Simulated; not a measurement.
**SiP+ (triplet): from Hartree-Fock to the top rungs at distance Si1–P2 = 4.157 Å, 6-31G**

Aim: climb from Hartree-Fock through coupled cluster and multireference methods for SiP+ (triplet) at one geometry and basis, and see what each rung misses.

Program: an electronic-structure code, Gaussian basis. Level of theory: 6-31G, core rule «outside noble gas», up to 10 orbitals frozen. These are calculated values, not measurements.

The runs, in order: UHF; CCSD(T) on ROHF; CCSD(T) on UHF; BCCD(T) on ROHF; CISD; CCSDT(Q) on ROHF; CCSDT(Q) on UHF; CISDTQ; CCSDTQ on ROHF; CCSDTQ on UHF; CASSCF and MRCISD+Q, 4 electrons in 4 orbitals; CASSCF and NEVPT2, 4 electrons in 4 orbitals; CASSCF and MRCISD+Q, 8 electrons in 8 orbitals; CASSCF and NEVPT2, 8 electrons in 8 orbitals; Full CI.

20 further runs of the same task are left out: 2 for a known fault of the program, 17 that didn't finish, 1 set aside as unsound or not needed.

## 1. What is computed

The geometry derives from a PBE0/def2-TZVP stationary point (not a proven minimum). One bond is set to the value named and the two fragments are kept rigid.

2 atoms, charge 1, spin multiplicity 3.

Atoms are counted from 1 here; the program's logs count them from 0.

No contacts short enough for the rule that draws bonds.

In the tables R marks a restricted open-shell determinant and U an unrestricted one; 'pair' is the active space of 4 electrons in 4 orbitals; 'valence' is the active space of 8 electrons in 8 orbitals; energies count from the table's Hartree-Fock row.

## 2. UHF

Contents of in.yaml:

```yaml
crystal:
  periodic: [false, false, false]
  atoms:
    - {symbol: Si, position_ang: [0.000000, 0.000000, 0.000000]}
    - {symbol: P, position_ang: [0.000000, 0.000000, 4.157000]}
basis:
  gaussian: {orbitals: 6-31G}
total_charge: 1
magnetization: {spin_polarized: true, initial_magnetization: 2}
hamiltonian: {xc: hf}
output: {orbitals: {seedname: orbitals}}
```

Run with:

```
$ dft run in.yaml --threads 1 --pin off --events-out ev --progress --plain --max-ram 2393MiB
```

Standard output:

```text
Functional definition: HF
  name "HF"
  cite "Fock, Z. Phys. 61, 126 (1930) doi:10.1007/BF01340294"
  parent pbe
  exchange = exact_x
  correlation = 0
280 factors; integrals over basis functions are off by at most 1.8e-4 eV
mean field evaluation 1: about -17112.1806 eV, gradient 1.5e1 eV
mean field evaluation 2: about -17112.1846 eV, gradient 1.5e1 eV
mean field evaluation 4: about -17117.9837 eV, gradient 8.8e0 eV
mean field evaluation 8: about -17122.4380 eV, gradient 6.7e-1 eV
mean field evaluation 16: about -17122.4521 eV, gradient 1.0e-1 eV
mean field evaluation 32: about -17122.4869 eV, gradient 6.2e-5 eV
mean field evaluation 64: about -17122.4699 eV, gradient 1.3e-1 eV
mean field evaluation 96: about -17122.4484 eV, gradient 1.2e-2 eV
mean field evaluation 128: about -17122.4342 eV, gradient 6.8e-1 eV
mean field -17122.48690910 eV, -629.2397878709 hartree, gradient 1.5e-6 eV, S^2 2.999635; 4 other end points of the search recorded, 0 dependent functions left out
reference -17122.48690910 eV, -629.2397878709 hartree; 15, 13 occupied and 11, 13 virtual orbitals, 280 factors
Total energy: -17122.48690910 eV, -629.2397878709 hartree
```

Wall time 0.42 s (1 thread of Arm Neoverse V2, shared host).

From the report: ⟨S²⟩ of the determinant 3.000 (pure triplet: 2.00). The determinant is far from a pure spin state, so its energy mixes those of several spin states (harmless only where they are near-degenerate, as at dissociation).

## 3. CCSD(T) on ROHF

Contents of in.yaml:

```yaml
crystal:
  periodic: [false, false, false]
  atoms:
    - {symbol: Si, position_ang: [0.000000, 0.000000, 0.000000]}
    - {symbol: P, position_ang: [0.000000, 0.000000, 4.157000]}
basis:
  gaussian: {orbitals: 6-31G}
total_charge: 1
magnetization: {spin_polarized: false, initial_magnetization: 2}
correlation: {method: ccsd_t, electrons: outside_noble_gas}
output: {forces: true}
```

The command is unchanged.

Standard output, cut to the lines that bear on the results:

```text
Functional definition: HF
  name "HF"
  cite "Fock, Z. Phys. 61, 126 (1930) doi:10.1007/BF01340294"
  parent pbe
[...]
280 factors; integrals over basis functions are off by at most 1.8e-4 eV
[...]
mean field -17120.36217901 eV, -629.1617054805 hartree, gradient 1.8e-9 eV, S^2 2.000000; 35 other end points of the search recorded, 0 dependent functions left out
[...]
determinant -17120.36217901 eV, -629.1617054805 hartree, with singles and doubles -17122.22211824 eV, -629.2300569865 hartree
determinant -17120.34892894 eV, -629.1612185494 hartree, with singles and doubles -17122.20627183 eV, -629.2294746415 hartree
determinant -17120.15332591 eV, -629.1540302707 hartree, with singles and doubles -17123.14046316 eV, -629.2638055397 hartree
determinant -17120.05822363 eV, -629.1505353262 hartree, with singles and doubles -17121.86721370 eV, -629.2170144851 hartree
[...]
unrestricted determinant -17122.48690910 eV, -629.2397878709 hartree, S^2 2.9996
10 core orbitals not correlated: weight in the atoms' cores, before any rotation towards them, 1.000 or more for the frozen orbitals, at most 0.000 for the correlated occupied ones
reference -17120.15332591 eV, -629.1540302707 hartree; 5, 3 occupied and 11, 13 virtual orbitals, 280 factors
second order -1.77210784 eV of doubles, -0.03052688 eV of singles
cycle   1  -3.55424284 eV  change    1.8e-6 eV  update   3.9e-6
[...]
cycle  12  -3.55424911 eV  change    1.4e-7 eV  update   1.6e-7
perturbative correction -0.07163980 eV, -0.0026327139 hartree
WARN: these amplitudes may be one of several solutions (largest doubles amplitude 0.31, level shift 2.50 eV)
[...]
Total energy: -17123.77921482 eV, -629.2872792304 hartree
Atom 0 at     0.000000     0.000000     0.000000 Å, force    -0.000000     0.000000     0.245391 eV/Å
Atom 1 at     0.000000     0.000000     4.157000 Å, force    -0.000000    -0.000000    -0.245391 eV/Å
Dipole moment:     0.000000    -0.000000    -1.867882 e Å
```

Run time: 4.2 s. Hardware: 1 thread of Arm Neoverse V2, shared host.

From the report: correlation -3.6259 eV; T1 0.248; largest double amplitude 0.31. The report flags that the cluster equations may have other roots.

## 4. CCSD(T) on UHF

Changes to in.yaml since step 3:

```diff
@@ -8,3 +8,3 @@
 total_charge: 1
-magnetization: {spin_polarized: false, initial_magnetization: 2}
+magnetization: {spin_polarized: true, initial_magnetization: 2}
 correlation: {method: ccsd_t, electrons: outside_noble_gas}
```

The command is unchanged.

Standard output, cut to the lines that bear on the results:

```text
Functional definition: HF
  name "HF"
  cite "Fock, Z. Phys. 61, 126 (1930) doi:10.1007/BF01340294"
  parent pbe
[...]
280 factors; integrals over basis functions are off by at most 1.8e-4 eV
[...]
mean field -17122.48690910 eV, -629.2397878709 hartree, gradient 2.1e-8 eV, S^2 2.999635; 23 other end points of the search recorded, 0 dependent functions left out
determinant -17122.48690910 eV, -629.2397878709 hartree, with singles and doubles -17123.78398833 eV, -629.2874546536 hartree
determinant -17122.44842631 eV, -629.2383736546 hartree, with singles and doubles -17123.74869525 eV, -629.2861576568 hartree
determinant -17121.25853401 eV, -629.1946459189 hartree, with singles and doubles -17122.99042015 eV, -629.2582915607 hartree
determinant -17121.23840673 eV, -629.1939062550 hartree, with singles and doubles -17123.05648225 eV, -629.2607192983 hartree
[...]
determinant -17122.44842631 eV, -629.2383736546 hartree, with singles and doubles -17123.75878959 eV, -629.2865286167 hartree
10 core orbitals not correlated: weight in the atoms' cores, before any rotation towards them, 1.000 or more for the frozen orbitals, at most 0.000 for the correlated occupied ones
reference -17122.48690910 eV, -629.2397878709 hartree; 5, 3 occupied and 11, 13 virtual orbitals, 280 factors
second order -0.82131062 eV of doubles, -0.00000000 eV of singles
cycle   1  -1.29676372 eV  change    6.3e-7 eV  update   6.3e-6
[...]
cycle  21  -1.29676142 eV  change    1.5e-9 eV  update   1.9e-8
perturbative correction -0.00705690 eV, -0.0002593363 hartree
[...]
Total energy: -17123.79072742 eV, -629.2877023105 hartree
Atom 0 at     0.000000     0.000000     0.000000 Å, force    -0.000000     0.000000     0.187923 eV/Å
Atom 1 at     0.000000     0.000000     4.157000 Å, force    -0.000000     0.000000    -0.187923 eV/Å
Dipole moment:    -0.000000    -0.000000    -1.834488 e Å
```

Wall time 2.9 s (1 thread of Arm Neoverse V2, shared host).

From the report: ⟨S²⟩ of the determinant 3.000 (pure triplet: 2.00); correlation -1.3038 eV; T1 0.012; largest double amplitude 0.12. The determinant is far from a pure spin state, so its energy mixes those of several spin states (harmless only where they are near-degenerate, as at dissociation).

## 5. BCCD(T) on ROHF

Contents of in.yaml:

```yaml
crystal:
  periodic: [false, false, false]
  atoms:
    - {symbol: Si, position_ang: [0.000000, 0.000000, 0.000000]}
    - {symbol: P, position_ang: [0.000000, 0.000000, 4.157000]}
basis:
  gaussian: {orbitals: 6-31G}
total_charge: 1
magnetization: {spin_polarized: false, initial_magnetization: 2}
correlation: {method: bccd_t, electrons: outside_noble_gas}
```

Launched as before.

Standard output, cut to the lines that bear on the results:

```text
Functional definition: HF
  name "HF"
  cite "Fock, Z. Phys. 61, 126 (1930) doi:10.1007/BF01340294"
  parent pbe
[...]
280 factors; integrals over basis functions are off by at most 1.8e-4 eV
[...]
mean field -17120.36217901 eV, -629.1617054805 hartree, gradient 1.8e-9 eV, S^2 2.000000; 35 other end points of the search recorded, 0 dependent functions left out
[...]
determinant -17120.36217901 eV, -629.1617054805 hartree, with singles and doubles -17122.22211824 eV, -629.2300569865 hartree
determinant -17120.34892894 eV, -629.1612185494 hartree, with singles and doubles -17122.20627183 eV, -629.2294746415 hartree
determinant -17120.15332591 eV, -629.1540302707 hartree, with singles and doubles -17123.14046316 eV, -629.2638055397 hartree
determinant -17120.05822363 eV, -629.1505353262 hartree, with singles and doubles -17121.86721370 eV, -629.2170144851 hartree
[...]
determinant -17117.66099422 eV, -629.0624387703 hartree, with singles and doubles -17119.53755559 eV, -629.1314011288 hartree
determinant -17120.15332591 eV, -629.1540302707 hartree, with singles and doubles -17123.70757056 eV, -629.2846463522 hartree
unrestricted determinant -17122.48690910 eV, -629.2397878709 hartree, S^2 2.9996
10 core orbitals not correlated: weight in the atoms' cores, before any rotation towards them, 1.000 or more for the frozen orbitals, at most 0.000 for the correlated occupied ones
reference -17120.15332591 eV, -629.1540302707 hartree; 5, 3 occupied and 11, 13 virtual orbitals, 280 factors
second order -1.77210784 eV of doubles, -0.03052688 eV of singles
cycle   1  -3.68834135 eV  change   -1.3e-1 eV  update   1.1e-1
[...]
cycle  25  -3.60234154 eV  change    2.4e-7 eV  update   4.1e-6
perturbative correction -0.01275288 eV, -0.0004686596 hartree
WARN: these amplitudes may be one of several solutions (largest doubles amplitude 0.13, level shift 2.50 eV)
Total energy: -17123.76842033 eV, -629.2868825401 hartree
```

Wall time 4.3 s (1 thread of Arm Neoverse V2, shared host).

From the report: correlation -3.6151 eV; largest double amplitude 0.13. The report flags that the cluster equations may have other roots.

## 6. CISD

Changes to in.yaml since step 5:

```diff
@@ -9,2 +9,2 @@
 magnetization: {spin_polarized: false, initial_magnetization: 2}
-correlation: {method: bccd_t, electrons: outside_noble_gas}
+correlation: {active_space: {ras: {orbitals: [3, 2, 11], electrons: 8, max_holes: 2, max_particles: 2}, fixed_orbitals: true}}
```

Launched as before.

Standard output, cut to the lines that bear on the results:

```text
Functional definition: HF
  name "HF"
  cite "Fock, Z. Phys. 61, 126 (1930) doi:10.1007/BF01340294"
  parent pbe
[...]
280 factors; integrals over basis functions are off by at most 1.8e-4 eV
[...]
mean field -17120.36217901 eV, -629.1617054805 hartree, gradient 1.8e-9 eV, S^2 2.000000; 21 other end points of the search recorded, 0 dependent functions left out
reference -17120.36217901 eV, -629.1617054805 hartree; 15, 13 occupied and 11, 13 virtual orbitals, 280 factors
state -17122.66493603 eV, -629.2463302400 hartree
Total energy: -17122.66493603 eV, -629.2463302400 hartree
```

It took 1.6 s on 1 thread of Arm Neoverse V2, shared host.

From the report: 2,662 determinants.

## 7. CCSDT(Q) on ROHF

Changes to in.yaml since step 6:

```diff
@@ -9,2 +9,2 @@
 magnetization: {spin_polarized: false, initial_magnetization: 2}
-correlation: {active_space: {ras: {orbitals: [3, 2, 11], electrons: 8, max_holes: 2, max_particles: 2}, fixed_orbitals: true}}
+correlation: {method: ccsdt_q, electrons: outside_noble_gas}
```

Same command.

Standard output, cut to the lines that bear on the results:

```text
Functional definition: HF
  name "HF"
  cite "Fock, Z. Phys. 61, 126 (1930) doi:10.1007/BF01340294"
  parent pbe
[...]
481 factors; integrals over basis functions are off by at most 4.9e-8 eV
[...]
mean field -17120.36221092 eV, -629.1617066531 hartree, gradient 1.6e-9 eV, S^2 2.000000; 34 other end points of the search recorded, 0 dependent functions left out
[...]
determinant -17120.36221092 eV, -629.1617066531 hartree, with singles and doubles -17122.22214146 eV, -629.2300578396 hartree
determinant -17120.34896361 eV, -629.1612198235 hartree, with singles and doubles -17122.20629699 eV, -629.2294755663 hartree
determinant -17120.15333085 eV, -629.1540304521 hartree, with singles and doubles -17123.14046050 eV, -629.2638054420 hartree
determinant -17120.05828342 eV, -629.1505375236 hartree, with singles and doubles -17121.86726743 eV, -629.2170164597 hartree
[...]
determinant -17117.66103592 eV, -629.0624403028 hartree, with singles and doubles -17119.53758140 eV, -629.1314020770 hartree
determinant -17120.15333085 eV, -629.1540304521 hartree, with singles and doubles -17123.70758807 eV, -629.2846469959 hartree
[...]
unrestricted determinant -17122.48692829 eV, -629.2397885761 hartree, S^2 2.9996
10 core orbitals not correlated: weight in the atoms' cores, before any rotation towards them, 1.000 or more for the frozen orbitals, at most 0.000 for the correlated occupied ones
reference -17120.15333085 eV, -629.1540304521 hartree; 5, 3 occupied and 11, 13 virtual orbitals, 481 factors
second order -1.77214726 eV of doubles, -0.03052615 eV of singles
cycle   1  -3.55425439 eV  change    2.8e-6 eV  update   2.8e-2
[...]
cycle  38  -3.62425417 eV  change    5.4e-8 eV  update   3.0e-7
perturbative correction -0.01960179 eV, -0.0007203523 hartree
WARN: these amplitudes may be one of several solutions (largest doubles amplitude 0.55, level shift 2.50 eV)
Total energy: -17123.79718681 eV, -629.2879396887 hartree
```

Wall time 8.5 s (1 thread of Arm Neoverse V2, shared host).

From the report: correlation -3.6439 eV; T1 0.184; largest double amplitude 0.55. The report flags that the cluster equations may have other roots.

## 8. CCSDT(Q) on UHF

Changes to in.yaml since step 7:

```diff
@@ -8,3 +8,3 @@
 total_charge: 1
-magnetization: {spin_polarized: false, initial_magnetization: 2}
+magnetization: {spin_polarized: true, initial_magnetization: 2}
 correlation: {method: ccsdt_q, electrons: outside_noble_gas}
```

The command is unchanged.

Standard output, cut to the lines that bear on the results:

```text
Functional definition: HF
  name "HF"
  cite "Fock, Z. Phys. 61, 126 (1930) doi:10.1007/BF01340294"
  parent pbe
[...]
481 factors; integrals over basis functions are off by at most 4.9e-8 eV
[...]
mean field -17122.48692829 eV, -629.2397885761 hartree, gradient 1.0e-8 eV, S^2 2.999635; 23 other end points of the search recorded, 0 dependent functions left out
determinant -17122.48692829 eV, -629.2397885761 hartree, with singles and doubles -17123.78400359 eV, -629.2874552142 hartree
determinant -17122.44844728 eV, -629.2383744252 hartree, with singles and doubles -17123.74871027 eV, -629.2861582086 hartree
determinant -17121.25856468 eV, -629.1946470461 hartree, with singles and doubles -17122.99044328 eV, -629.2582924106 hartree
determinant -17121.23844377 eV, -629.1939076162 hartree, with singles and doubles -17123.05647923 eV, -629.2607191870 hartree
[...]
determinant -17119.64513833 eV, -629.1353547215 hartree, with singles and doubles -17121.31563849 eV, -629.1967444700 hartree
determinant -17122.48692829 eV, -629.2397885761 hartree, with singles and doubles -17123.78368968 eV, -629.2874436781 hartree
determinant -17122.44844728 eV, -629.2383744252 hartree, with singles and doubles -17123.75879726 eV, -629.2865288986 hartree
10 core orbitals not correlated: weight in the atoms' cores, before any rotation towards them, 1.000 or more for the frozen orbitals, at most 0.000 for the correlated occupied ones
reference -17122.48692829 eV, -629.2397885761 hartree; 5, 3 occupied and 11, 13 virtual orbitals, 481 factors
second order -0.82133590 eV of doubles, -0.00000000 eV of singles
cycle   1  -1.10928392 eV  change   -2.9e-1 eV  update   5.8e-2
[...]
cycle  46  -1.29790898 eV  change   -8.3e-8 eV  update   1.2e-7
perturbative correction -0.00318465 eV, -0.0001170337 hartree
WARN: these amplitudes may be one of several solutions (largest doubles amplitude 0.52, level shift 0.00 eV)
Total energy: -17123.78802192 eV, -629.2876028851 hartree
```

Run time: 9 s. Hardware: 1 thread of Arm Neoverse V2, shared host.

From the report: ⟨S²⟩ of the determinant 3.000 (pure triplet: 2.00); correlation -1.3011 eV; T1 0.013; largest double amplitude 0.52. The determinant is far from a pure spin state, so its energy mixes those of several spin states (harmless only where they are near-degenerate, as at dissociation). The report flags that the cluster equations may have other roots.

## 9. CISDTQ

Contents of in.yaml:

```yaml
crystal:
  periodic: [false, false, false]
  atoms:
    - {symbol: Si, position_ang: [0.000000, 0.000000, 0.000000]}
    - {symbol: P, position_ang: [0.000000, 0.000000, 4.157000]}
basis:
  gaussian: {orbitals: 6-31G}
total_charge: 1
magnetization: {spin_polarized: false, initial_magnetization: 2}
correlation: {active_space: {ras: {orbitals: [3, 2, 11], electrons: 8, max_holes: 4, max_particles: 4}, fixed_orbitals: true}}
```

Launched as before.

Standard output, cut to the lines that bear on the results:

```text
Functional definition: HF
  name "HF"
  cite "Fock, Z. Phys. 61, 126 (1930) doi:10.1007/BF01340294"
  parent pbe
[...]
280 factors; integrals over basis functions are off by at most 1.8e-4 eV
[...]
mean field -17120.36217901 eV, -629.1617054805 hartree, gradient 1.8e-9 eV, S^2 2.000000; 21 other end points of the search recorded, 0 dependent functions left out
reference -17120.36217901 eV, -629.1617054805 hartree; 15, 13 occupied and 11, 13 virtual orbitals, 280 factors
state -17123.76880869 eV, -629.2868968119 hartree
Total energy: -17123.76880869 eV, -629.2868968119 hartree
```

Run time: 3.9 s. Hardware: 1 thread of Arm Neoverse V2, shared host.

From the report: 142,534 determinants.

## 10. CCSDTQ on ROHF

Changes to in.yaml since step 9:

```diff
@@ -9,2 +9,2 @@
 magnetization: {spin_polarized: false, initial_magnetization: 2}
-correlation: {active_space: {ras: {orbitals: [3, 2, 11], electrons: 8, max_holes: 4, max_particles: 4}, fixed_orbitals: true}}
+correlation: {method: ccsdtq, electrons: outside_noble_gas}
```

Launched as before.

Standard output, cut to the lines that bear on the results:

```text
Functional definition: HF
  name "HF"
  cite "Fock, Z. Phys. 61, 126 (1930) doi:10.1007/BF01340294"
  parent pbe
[...]
481 factors; integrals over basis functions are off by at most 4.9e-8 eV
[...]
mean field -17120.36221092 eV, -629.1617066531 hartree, gradient 1.6e-9 eV, S^2 2.000000; 34 other end points of the search recorded, 0 dependent functions left out
[...]
determinant -17120.36221092 eV, -629.1617066531 hartree, with singles and doubles -17122.22214146 eV, -629.2300578396 hartree
determinant -17120.34896361 eV, -629.1612198235 hartree, with singles and doubles -17122.20629699 eV, -629.2294755663 hartree
determinant -17120.15333085 eV, -629.1540304521 hartree, with singles and doubles -17123.14046050 eV, -629.2638054420 hartree
determinant -17120.05828342 eV, -629.1505375236 hartree, with singles and doubles -17121.86726743 eV, -629.2170164597 hartree
[...]
determinant -17117.69599335 eV, -629.0637249646 hartree, with singles and doubles -17119.62613211 eV, -629.1346562556 hartree
determinant -17117.66103592 eV, -629.0624403028 hartree, with singles and doubles -17119.53758140 eV, -629.1314020770 hartree
determinant -17120.15333085 eV, -629.1540304521 hartree, with singles and doubles -17123.70758807 eV, -629.2846469959 hartree
[...]
unrestricted determinant -17122.48692829 eV, -629.2397885761 hartree, S^2 2.9996
10 core orbitals not correlated: weight in the atoms' cores, before any rotation towards them, 1.000 or more for the frozen orbitals, at most 0.000 for the correlated occupied ones
reference -17120.15333085 eV, -629.1540304521 hartree; 5, 3 occupied and 11, 13 virtual orbitals, 481 factors
second order -1.77214726 eV of doubles, -0.03052615 eV of singles
cycle   1  -3.55425439 eV  change    2.8e-6 eV  update   2.8e-2
[...]
cycle  42  -3.63565955 eV  change    4.2e-7 eV  update   3.1e-7
WARN: these amplitudes may be one of several solutions (largest doubles amplitude 0.57, level shift 2.50 eV)
Total energy: -17123.78899040 eV, -629.2876384762 hartree
```

Wall time 42 s (1 thread of Arm Neoverse V2, shared host); peak memory 0.27 GiB.

From the report: correlation -3.6357 eV; T1 0.178; largest double amplitude 0.57. The report flags that the cluster equations may have other roots.

[end of part 1 of 2]
